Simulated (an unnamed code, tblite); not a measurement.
# The cluster Si2F2: which spin state is lowest

Is the singlet the ground state of the cluster Si2F2? Other spin states are computed and compared level by level.

The runs use the unnamed code, Gaussian basis; as each input shows.

The runs, in order: triplet, relaxed (GFN1-xTB, GFN2-xTB, PBE0-D4/def2-TZVP, PBE-D4/def2-TZVP, r2SCAN-D4/def2-TZVP, CAM-B3LYP-D4/def2-TZVP, LDA/def2-TZVP, BHLYP-D4/def2-TZVP, PBE-QIDH/def2-TZVP, r2SCAN0-D4/def2-TZVP, HF/STO-3G, CCSD(T)/def2-TZVPP, MP2/def2-TZVP, RPA/def2-TZVP); quintet, relaxed (GFN1-xTB, GFN2-xTB, PBE0-D4/def2-TZVP, PBE-D4/def2-TZVP, r2SCAN-D4/def2-TZVP, CAM-B3LYP-D4/def2-TZVP, LDA/def2-TZVP, BHLYP-D4/def2-TZVP, PBE-QIDH/def2-TZVP, r2SCAN0-D4/def2-TZVP, HF/STO-3G, CCSD(T)/def2-TZVPP, MP2/def2-TZVP, RPA/def2-TZVP); broken-symmetry singlet, at the geometry of the singlet (PBE0-D4/def2-TZVP, PBE-D4/def2-TZVP, r2SCAN-D4/def2-TZVP); the singlet's energies come from earlier runs.

**1. The structure**

The geometry is that of the singlet, from an earlier relaxation (B3LYP-D4/def2-TZVP). At that level it is the lowest of the isomers that a small search found.

4 atoms, charge 0, spin multiplicity 1.

Atoms are counted from 1 here; the program's logs count them from 0.

Bond lengths: Si1–Si2 2.568 Å, Si1–F3 1.641 Å, Si2–F4 1.641 Å. Angles: Si2–Si1–F3 89.1°, Si1–Si2–F4 89.0°.

**2. Relaxing the triplet**

in.yaml

```yaml
crystal:
  periodic: [false, false, false]
  atoms:
    - {symbol: Si, position_ang: [1.053055, -0.840381, -0.377734]}
    - {symbol: Si, position_ang: [-1.356800, 0.047139, -0.347103]}
    - {symbol: F, position_ang: [1.590618, 0.698214, -0.566792]}
    - {symbol: F, position_ang: [-1.286872, 0.095029, 1.291640]}
basis:
  gaussian: {orbitals: def2-TZVP}
magnetization: {spin_polarized: true, initial_magnetization: 2}
hamiltonian: {xc: {name: B3LYP}, dispersion: d4}
scf: {lower_state_search: "off"}
output: {orbitals: {seedname: orbitals}}
relax: {f_tol: 0.02, max_steps: 100}
```

Run with:

```bash
dft run in.yaml --threads 4 --pin off --events-out ev --progress --plain --max-ram 3916MiB
```

Log (excerpt; [...] marks lines left out):

```text
Functional definition: B3LYP
  name "B3LYP"
  cite "Stephens, Devlin, Chabalowski & Frisch, J. Phys. Chem. 98, 11623 (1994) doi:10.1021/j100096a001"
  cite "Becke, Phys. Rev. A 38, 3098 (1988) doi:10.1103/PhysRevA.38.3098"
  cite "Lee, Yang & Parr, Phys. Rev. B 37, 785 (1988) doi:10.1103/PhysRevB.37.785"
  cite "Vosko, Wilk & Nusair, Can. J. Phys. 58, 1200 (1980) doi:10.1139/p80-159"
[...]
834 factors; their error is unknown
[...]
mean field -21192.34297656 eV, -778.8042397025 hartree, gradient 5.2e-6 eV, S^2 2.008511; 0 other end points of the search recorded, 0 dependent functions left out
[...]
reference -21192.34319019 eV, -778.8042475534 hartree; 24, 22 occupied and 112, 114 virtual orbitals, 834 factors
[...]
relax step   8: F+E_penalty+E_count = -21193.41193216 eV  Δ(F+E_penalty+E_count) = -1.228e-3 eV  max|allowed force component| = 8.790e-3 eV/Å  Δτ_max = 0.0088 Å  (21 SCF iters, accepted)
Total energy: -21193.41215339 eV, -778.8435312264 hartree
Atom 0 at     1.128232    -0.431664     0.003357 Å, force     0.008790    -0.004075     0.001091 eV/Å
Atom 1 at    -1.128390     0.431480    -0.003560 Å, force    -0.008351     0.004575    -0.001256 eV/Å
Atom 2 at     1.827712     0.400976    -1.199929 Å, force     0.001807     0.000841    -0.001957 eV/Å
Atom 3 at    -1.827554    -0.400791     1.200143 Å, force    -0.002246    -0.001340     0.002121 eV/Å
Dipole moment:    -0.000061    -0.000069    -0.000061 e Å
Checks for a lower state left out: stability, starts, cluster_reference, orbital_swaps, neighbouring_geometries, increment
```

It took 12 s on 4 threads of Arm Neoverse V1, shared host.

Step by step: (the energy doesn't fall at every step)

| step | energy from step 1 (eV) | largest force component (eV/Å) |
| --- | --- | --- |
| 1 | 0.0000 | 0.5725 |
| 2 | -0.2676 | 0.9651 |
| 3 | -0.4861 | 1.5728 |
| 4 | -0.7388 | 1.1383 |
| 5 | -0.8728 | 0.3408 |
| 6 | -0.8585 | 0.2950 |
| 7 | -0.8925 | 0.0825 |
| 8 | -0.8937 | 0.0088 |

Distances of close pairs at the start and the end, largest changes first:

| bond | before (Å) | after (Å) | change (Å) |
| --- | --- | --- | --- |
| Si1–Si2 | 2.568 | 2.416 | -0.152 |
| Si2–F4 | 1.641 | 1.622 | -0.019 |
| Si1–F3 | 1.641 | 1.622 | -0.019 |

**3. Triplet, first pass, PBE0-D4/def2-SVP**

start.molden holds the orbitals of an earlier run on this state, given as this run's starting guess.

in.yaml

```yaml
crystal:
  periodic: [false, false, false]
  atoms:
    - {symbol: Si, position_ang: [1.128232, -0.431664, 0.003357]}
    - {symbol: Si, position_ang: [-1.128390, 0.431480, -0.003560]}
    - {symbol: F, position_ang: [1.827712, 0.400976, -1.199929]}
    - {symbol: F, position_ang: [-1.827554, -0.400791, 1.200143]}
basis:
  gaussian: {orbitals: def2-SVP, initial_orbitals: start.molden}
magnetization: {spin_polarized: true, initial_magnetization: 2}
hamiltonian: {xc: pbe0, dispersion: d4}
output: {orbitals: {seedname: orbitals}}
```

The command is unchanged.

Log (excerpt; [...] marks lines left out):

```text
Functional definition: PBE0
  name "PBE0"
  cite "Adamo & Barone, J. Chem. Phys. 110, 6158 (1999) doi:10.1063/1.478522"
  cite "Perdew, Burke & Ernzerhof, Phys. Rev. Lett. 77, 3865 (1996) doi:10.1103/PhysRevLett.77.3865"
  parent pbe
[...]
588 factors; integrals over basis functions are off by at most 9.0e-4 eV
[...]
mean field -21167.68005886 eV, -777.8978941941 hartree, gradient 2.3e-5 eV, S^2 2.010437; 1 other end points of the search recorded, 0 dependent functions left out
reference -21167.68008089 eV, -777.8978950039 hartree; 24, 22 occupied and 40, 42 virtual orbitals, 588 factors
Total energy: -21167.76478324 eV, -777.9010077579 hartree
```

It took 1.1 s on 4 threads of Arm Neoverse V1, shared host.

Report: HOMO -5.98 eV, LUMO -3.30 eV (over both spins); ⟨S²⟩ 2.010 (pure: 2.00).

**4. Triplet, GFN1-xTB**

Tight binding, by tblite at 300 K electronic temperature and without a spin-polarisation term:

```python
tblite.interface.Calculator('GFN1-xTB', numbers, positions, charge=0, uhf=2).singlepoint()
```

Energy -380.2351 eV.

**5. Triplet, GFN2-xTB**

Tight binding, by tblite at 300 K electronic temperature and without a spin-polarisation term:

```python
tblite.interface.Calculator('GFN2-xTB', numbers, positions, charge=0, uhf=2).singlepoint()
```

Energy -351.6688 eV.

**6. Triplet, PBE0-D4/def2-TZVP**

Changes to in.yaml since step 3:

```diff
@@ -8,5 +8,6 @@
 basis:
-  gaussian: {orbitals: def2-SVP, initial_orbitals: start.molden}
+  gaussian: {orbitals: def2-TZVP, initial_orbitals: start.molden}
 magnetization: {spin_polarized: true, initial_magnetization: 2}
 hamiltonian: {xc: pbe0, dispersion: d4}
+scf: {omitted_lower_state_checks: [starts]}
 output: {orbitals: {seedname: orbitals}}
```

Same command.

Log (excerpt; [...] marks lines left out):

```text
Functional definition: PBE0
  name "PBE0"
  cite "Adamo & Barone, J. Chem. Phys. 110, 6158 (1999) doi:10.1063/1.478522"
  cite "Perdew, Burke & Ernzerhof, Phys. Rev. Lett. 77, 3865 (1996) doi:10.1103/PhysRevLett.77.3865"
  parent pbe
[...]
848 factors; their error is unknown
[...]
mean field -21180.36415944 eV, -778.3640262930 hartree, gradient 7.4e-6 eV, S^2 2.013071; 0 other end points of the search recorded, 0 dependent functions left out
reference -21180.36418731 eV, -778.3640273171 hartree; 24, 22 occupied and 112, 114 virtual orbitals, 848 factors
Total energy: -21180.44888966 eV, -778.3671400710 hartree
Checks for a lower state left out: starts
```

It took 1.8 s on 4 threads of Arm Neoverse V1, shared host.

HOMO -6.09 eV, LUMO -3.28 eV (over both spins); ⟨S²⟩ 2.013 (pure: 2.00).

**7. Triplet, PBE-D4/def2-TZVP**

Changes to in.yaml since step 6:

```diff
@@ -10,3 +10,3 @@
 magnetization: {spin_polarized: true, initial_magnetization: 2}
-hamiltonian: {xc: pbe0, dispersion: d4}
+hamiltonian: {xc: pbe, dispersion: d4}
 scf: {omitted_lower_state_checks: [starts]}
```

The command is unchanged.

Log (excerpt; [...] marks lines left out):

```text
Functional definition: PBE
  name "PBE"
  cite "Perdew, Burke & Ernzerhof, Phys. Rev. Lett. 77, 3865 (1996) doi:10.1103/PhysRevLett.77.3865"
  parent pbe
[...]
816 factors; their error is unknown
[...]
mean field -21179.27771591 eV, -778.3241002297 hartree, gradient 9.9e-6 eV, S^2 2.006151; 0 other end points of the search recorded, 0 dependent functions left out
reference -21179.27775274 eV, -778.3241015833 hartree; 24, 22 occupied and 112, 114 virtual orbitals, 816 factors
Total energy: -21179.37823355 eV, -778.3277941847 hartree
Checks for a lower state left out: starts
```

Run time: 1.3 s. Hardware: 4 threads of Arm Neoverse V1, shared host.

Report: HOMO -5.18 eV, LUMO -4.02 eV (over both spins); ⟨S²⟩ 2.006 (pure: 2.00).

**8. Triplet, r2SCAN-D4/def2-TZVP**

Changes to in.yaml since step 7:

```diff
@@ -10,3 +10,3 @@
 magnetization: {spin_polarized: true, initial_magnetization: 2}
-hamiltonian: {xc: pbe, dispersion: d4}
+hamiltonian: {xc: r2scan, dispersion: d4}
 scf: {omitted_lower_state_checks: [starts]}
```

Same command.

Log (excerpt; [...] marks lines left out):

```text
Functional definition: r2SCAN
  name "r2SCAN"
  cite "Furness, Kaplan, Ning, Perdew & Sun, J. Phys. Chem. Lett. 11, 8208 (2020) doi:10.1021/acs.jpclett.0c02405"
  cite "Furness, Kaplan, Ning, Perdew & Sun, J. Phys. Chem. Lett. 11, 9248 (2020) doi:10.1021/acs.jpclett.0c03077"
  parent r2scan
[...]
816 factors; their error is unknown
[...]
mean field -21188.53667340 eV, -778.6643606416 hartree, gradient 1.7e-5 eV, S^2 2.018061; 0 other end points of the search recorded, 0 dependent functions left out
reference -21188.53668673 eV, -778.6643611312 hartree; 24, 22 occupied and 112, 114 virtual orbitals, 816 factors
Total energy: -21188.55767322 eV, -778.6651323706 hartree
Checks for a lower state left out: starts
```

Wall time 3.1 s (4 threads of Arm Neoverse V1, shared host).

HOMO -5.50 eV, LUMO -3.87 eV (over both spins); ⟨S²⟩ 2.018 (pure: 2.00).

**9. Triplet, CAM-B3LYP-D4/def2-TZVP**

Changes to in.yaml since step 8:

```diff
@@ -10,3 +10,3 @@
 magnetization: {spin_polarized: true, initial_magnetization: 2}
-hamiltonian: {xc: r2scan, dispersion: d4}
+hamiltonian: {xc: {name: CAM-B3LYP}, dispersion: d4}
 scf: {omitted_lower_state_checks: [starts]}
```

Launched as before.

Log (excerpt; [...] marks lines left out):

```text
Functional definition: CAM-B3LYP
  name "CAM-B3LYP"
  cite "Yanai, Tew & Handy, Chem. Phys. Lett. 393, 51 (2004) doi:10.1016/j.cplett.2004.06.011"
  cite "Iikura, Tsuneda, Yanai & Hirao, J. Chem. Phys. 115, 3540 (2001) doi:10.1063/1.1383587"
  cite "Becke, Phys. Rev. A 38, 3098 (1988) doi:10.1103/PhysRevA.38.3098"
  cite "Lee, Yang & Parr, Phys. Rev. B 37, 785 (1988) doi:10.1103/PhysRevB.37.785"
[...]
834 factors; their error is unknown
180 factors; integrals over basis functions are off by at most 2.1e-5 eV
[...]
mean field -21191.23677028 eV, -778.7635873715 hartree, gradient 2.6e-5 eV, S^2 2.014461; 0 other end points of the search recorded, 0 dependent functions left out
reference -21191.23687121 eV, -778.7635910808 hartree; 24, 22 occupied and 112, 114 virtual orbitals, 834 factors
Total energy: -21191.32482741 eV, -778.7668234116 hartree
Checks for a lower state left out: starts
```

It took 1.9 s on 4 threads of Arm Neoverse V1, shared host.

From the report: HOMO -7.05 eV, LUMO -2.35 eV (over both spins); ⟨S²⟩ 2.014 (pure: 2.00).

**10. Triplet, LDA/def2-TZVP**

Changes to in.yaml since step 9:

```diff
@@ -10,3 +10,3 @@
 magnetization: {spin_polarized: true, initial_magnetization: 2}
-hamiltonian: {xc: {name: CAM-B3LYP}, dispersion: d4}
+hamiltonian: {xc: lda}
 scf: {omitted_lower_state_checks: [starts]}
```

Same command.

Log (excerpt; [...] marks lines left out):

```text
Functional definition: SPW92
  name "SPW92"
  cite "Dirac, Proc. Camb. Phil. Soc. 26, 376 (1930) doi:10.1017/S0305004100016108"
  cite "Slater, Phys. Rev. 81, 385 (1951) doi:10.1103/PhysRev.81.385"
  cite "Perdew & Wang, Phys. Rev. B 45, 13244 (1992) doi:10.1103/PhysRevB.45.13244"
[...]
816 factors; their error is unknown
[...]
mean field -21095.18490053 eV, -775.2337462648 hartree, gradient 1.7e-5 eV, S^2 2.001845; 0 other end points of the search recorded, 0 dependent functions left out
reference -21095.18493141 eV, -775.2337473993 hartree; 24, 22 occupied and 112, 114 virtual orbitals, 816 factors
Total energy: -21095.18493141 eV, -775.2337473993 hartree
Checks for a lower state left out: starts
```

Wall time 0.75 s (4 threads of Arm Neoverse V1, shared host).

Report: HOMO -5.22 eV, LUMO -4.35 eV (over both spins); ⟨S²⟩ 2.002 (pure: 2.00).

**11. Triplet, BHLYP-D4/def2-TZVP**

Changes to in.yaml since step 10:

```diff
@@ -10,3 +10,3 @@
 magnetization: {spin_polarized: true, initial_magnetization: 2}
-hamiltonian: {xc: lda}
+hamiltonian: {xc: {name: BHLYP}, dispersion: d4}
 scf: {omitted_lower_state_checks: [starts]}
```

Launched as before.

Log (excerpt; [...] marks lines left out):

```text
Functional definition: BHLYP
  name "BHLYP"
  cite "Becke, J. Chem. Phys. 98, 1372 (1993) doi:10.1063/1.464304"
  cite "Becke, Phys. Rev. A 38, 3098 (1988) doi:10.1103/PhysRevA.38.3098"
  cite "Lee, Yang & Parr, Phys. Rev. B 37, 785 (1988) doi:10.1103/PhysRevB.37.785"
[...]
906 factors; their error is unknown
[...]
mean field -21190.16750347 eV, -778.7242925410 hartree, gradient 2.1e-5 eV, S^2 2.018080; 0 other end points of the search recorded, 0 dependent functions left out
reference -21190.16764474 eV, -778.7242977327 hartree; 24, 22 occupied and 112, 114 virtual orbitals, 906 factors
Total energy: -21190.31768873 eV, -778.7298117474 hartree
Checks for a lower state left out: starts
```

Wall time 1.8 s (4 threads of Arm Neoverse V1, shared host).

From the report: HOMO -6.70 eV, LUMO -2.51 eV (over both spins); ⟨S²⟩ 2.018 (pure: 2.00).

**12. Triplet, PBE-QIDH/def2-TZVP**

Changes to in.yaml since step 11:

```diff
@@ -10,4 +10,3 @@
 magnetization: {spin_polarized: true, initial_magnetization: 2}
-hamiltonian: {xc: {name: BHLYP}, dispersion: d4}
+hamiltonian: {xc: {name: PBE-QIDH}}
 scf: {omitted_lower_state_checks: [starts]}
-output: {orbitals: {seedname: orbitals}}
```

Launched as before.

Log (excerpt; [...] marks lines left out):

```text
Functional definition: PBE-QIDH
  name "PBE-QIDH"
  cite "Brémond, Sancho-García, Pérez-Jiménez & Adamo, J. Chem. Phys. 141, 031101 (2014) doi:10.1063/1.4890314"
  cite "Perdew, Burke & Ernzerhof, Phys. Rev. Lett. 77, 3865 (1996) doi:10.1103/PhysRevLett.77.3865"
[...]
855 factors; integrals over basis functions are off by at most 6.4e-4 eV
[...]
mean field -21167.84063554 eV, -777.9037952785 hartree, gradient 1.8e-6 eV, S^2 2.036603; 0 other end points of the search recorded, 0 dependent functions left out
12 core orbitals not correlated: weight in the atoms' cores, before any rotation towards them, 1.000 or more for the frozen orbitals, at most 0.000 for the correlated occupied ones
reference -21167.84064709 eV, -777.9037957028 hartree; 12, 10 occupied and 112, 114 virtual orbitals, 855 factors
second order -20.56712171 eV of doubles, -0.00000000 eV of singles
Total energy: -21174.69635433 eV, -778.1557382968 hartree
Checks for a lower state left out: starts
```

It took 2.5 s on 4 threads of Arm Neoverse V1, shared host.

Report: ⟨S²⟩ 2.037 (pure: 2.00).

**13. Triplet, r2SCAN0-D4/def2-TZVP**

Changes to in.yaml since step 12:

```diff
@@ -10,3 +10,4 @@
 magnetization: {spin_polarized: true, initial_magnetization: 2}
-hamiltonian: {xc: {name: PBE-QIDH}}
+hamiltonian: {xc: {name: r2SCAN0}, dispersion: d4}
 scf: {omitted_lower_state_checks: [starts]}
+output: {orbitals: {seedname: orbitals}}
```

The command is unchanged.

Log (excerpt; [...] marks lines left out):

```text
Functional definition: r2SCAN0
  name "r2SCAN0"
  cite "Bursch, Neugebauer, Ehlert & Grimme, J. Chem. Phys. 156, 134105 (2022) doi:10.1063/5.0086040"
  cite "Furness, Kaplan, Ning, Perdew & Sun, J. Phys. Chem. Lett. 11, 8208 (2020) doi:10.1021/acs.jpclett.0c02405"
  cite "Furness, Kaplan, Ning, Perdew & Sun, J. Phys. Chem. Lett. 11, 9248 (2020) doi:10.1021/acs.jpclett.0c03077"
  parent r2scan
[...]
848 factors; their error is unknown
[...]
mean field -21187.43038878 eV, -778.6237054317 hartree, gradient 1.4e-5 eV, S^2 2.025151; 0 other end points of the search recorded, 0 dependent functions left out
reference -21187.43039923 eV, -778.6237058154 hartree; 24, 22 occupied and 112, 114 virtual orbitals, 848 factors
Total energy: -21187.45657718 eV, -778.6246678376 hartree
Checks for a lower state left out: starts
```

Run time: 3.6 s. Hardware: 4 threads of Arm Neoverse V1, shared host.

HOMO -6.31 eV, LUMO -3.15 eV (over both spins); ⟨S²⟩ 2.025 (pure: 2.00).

**14. Triplet, HF/STO-3G**

Changes to in.yaml since step 13:

```diff
@@ -8,5 +8,5 @@
 basis:
-  gaussian: {orbitals: def2-TZVP, initial_orbitals: start.molden}
+  gaussian: {orbitals: STO-3G}
 magnetization: {spin_polarized: true, initial_magnetization: 2}
-hamiltonian: {xc: {name: r2SCAN0}, dispersion: d4}
+hamiltonian: {xc: hf}
 scf: {omitted_lower_state_checks: [starts]}
```

The command is unchanged.

Log (excerpt; [...] marks lines left out):

```text
Functional definition: HF
  name "HF"
  cite "Fock, Z. Phys. 61, 126 (1930) doi:10.1007/BF01340294"
  parent pbe
[...]
333 factors; integrals over basis functions are off by at most 1.9e-5 eV
[...]
mean field -20876.27046926 eV, -767.1887893009 hartree, gradient 2.0e-5 eV, S^2 2.030204; 0 other end points of the search recorded, 0 dependent functions left out
reference -20876.27046926 eV, -767.1887893009 hartree; 24, 22 occupied and 4, 6 virtual orbitals, 333 factors
Total energy: -20876.27046926 eV, -767.1887893009 hartree
Checks for a lower state left out: starts
```

Run time: 0.15 s. Hardware: 4 threads of Arm Neoverse V1, shared host.

HOMO -3.20 eV, LUMO 5.55 eV (over both spins); ⟨S²⟩ 2.030 (pure: 2.00).

**15. Triplet, CCSD(T)/def2-TZVPP**

Changes to in.yaml since step 14:

```diff
@@ -8,6 +8,6 @@
 basis:
-  gaussian: {orbitals: STO-3G}
+  gaussian: {orbitals: def2-TZVPP, initial_orbitals: start.molden}
 magnetization: {spin_polarized: true, initial_magnetization: 2}
-hamiltonian: {xc: hf}
-scf: {omitted_lower_state_checks: [starts]}
+correlation: {method: ccsd_t}
+scf: {omitted_lower_state_checks: [starts, cluster_reference]}
 output: {orbitals: {seedname: orbitals}}
```

Same command.

Log (excerpt; [...] marks lines left out):

```text
Functional definition: HF
  name "HF"
  cite "Fock, Z. Phys. 61, 126 (1930) doi:10.1007/BF01340294"
  parent pbe
[...]
917 factors; integrals over basis functions are off by at most 6.2e-4 eV
[...]
mean field -21139.91634595 eV, -776.8775965636 hartree, gradient 1.3e-6 eV, S^2 2.067323; 0 other end points of the search recorded, 0 dependent functions left out
[...]
reference -21139.91634595 eV, -776.8775965636 hartree; 12, 10 occupied and 122, 124 virtual orbitals, 917 factors
second order -18.33072161 eV of doubles, -0.00000000 eV of singles
cycle   1  -18.33026741 eV  change    4.5e-4 eV  update   1.2e-1
[...]
cycle  11  -18.97983287 eV  change    2.1e-5 eV  update   1.7e-5
perturbative correction -0.71709501 eV, -0.0263527556 hartree
Total energy: -21159.61327383 eV, -777.6014453122 hartree
Checks for a lower state left out: starts, cluster_reference
```

Run time: 43 s. Hardware: 4 threads of Arm Neoverse V1, shared host; peak memory 2 GiB.

Hartree-Fock HOMO -8.03 eV, LUMO 0.09 eV (over both spins); ⟨S²⟩ 2.067 (pure: 2.00); T1 0.022.

**16. Triplet, MP2/def2-TZVP**

Changes to in.yaml since step 15:

```diff
@@ -8,6 +8,6 @@
 basis:
-  gaussian: {orbitals: def2-TZVPP, initial_orbitals: start.molden}
+  gaussian: {orbitals: def2-TZVP, initial_orbitals: start.molden}
 magnetization: {spin_polarized: true, initial_magnetization: 2}
-correlation: {method: ccsd_t}
-scf: {omitted_lower_state_checks: [starts, cluster_reference]}
+correlation: {method: mp2}
+scf: {omitted_lower_state_checks: [starts]}
 output: {orbitals: {seedname: orbitals}}
```

Launched as before.

Log (excerpt; [...] marks lines left out):

```text
Functional definition: HF
  name "HF"
  cite "Fock, Z. Phys. 61, 126 (1930) doi:10.1007/BF01340294"
  parent pbe
[...]
855 factors; integrals over basis functions are off by at most 6.4e-4 eV
[...]
mean field -21139.90675742 eV, -776.8772441917 hartree, gradient 3.2e-6 eV, S^2 2.067081; 0 other end points of the search recorded, 0 dependent functions left out
12 core orbitals not correlated: weight in the atoms' cores, before any rotation towards them, 1.000 or more for the frozen orbitals, at most 0.000 for the correlated occupied ones
reference -21139.90675742 eV, -776.8772441917 hartree; 12, 10 occupied and 112, 114 virtual orbitals, 855 factors
second order -18.25709284 eV of doubles, -0.00000000 eV of singles
Total energy: -21158.16385025 eV, -777.5481799783 hartree
Checks for a lower state left out: starts
```

Wall time 1.5 s (4 threads of Arm Neoverse V1, shared host).

From the report: Hartree-Fock HOMO -8.03 eV, LUMO 0.08 eV (over both spins); ⟨S²⟩ 2.067 (pure: 2.00).

**17. Triplet, RPA/def2-TZVP**

Changes to in.yaml since step 16:

```diff
@@ -10,4 +10,4 @@
 magnetization: {spin_polarized: true, initial_magnetization: 2}
-correlation: {method: mp2}
+hamiltonian: {xc: pbe}
+correlation: {method: rpa}
 scf: {omitted_lower_state_checks: [starts]}
-output: {orbitals: {seedname: orbitals}}
```

Same command.

Log (excerpt; [...] marks lines left out):

```text
Functional definition: PBE
  name "PBE"
  cite "Perdew, Burke & Ernzerhof, Phys. Rev. Lett. 77, 3865 (1996) doi:10.1103/PhysRevLett.77.3865"
  parent pbe
[...]
855 factors; integrals over basis functions are off by at most 6.4e-4 eV
[...]
mean field -21179.27770493 eV, -778.3240998263 hartree, gradient 5.0e-6 eV, S^2 2.006151; 0 other end points of the search recorded, 0 dependent functions left out
12 core orbitals not correlated: weight in the atoms' cores, before any rotation towards them, 1.000 or more for the frozen orbitals, at most 0.000 for the correlated occupied ones
reference -21138.29185869 eV, -776.8178977581 hartree; 12, 10 occupied and 112, 114 virtual orbitals, 855 factors
Total energy: -21167.58609200 eV, -777.8944409757 hartree
Checks for a lower state left out: starts
```

It took 2.5 s on 4 threads of Arm Neoverse V1, shared host.

⟨S²⟩ 2.006 (pure: 2.00).

(Part 1 of 3 ends here.)
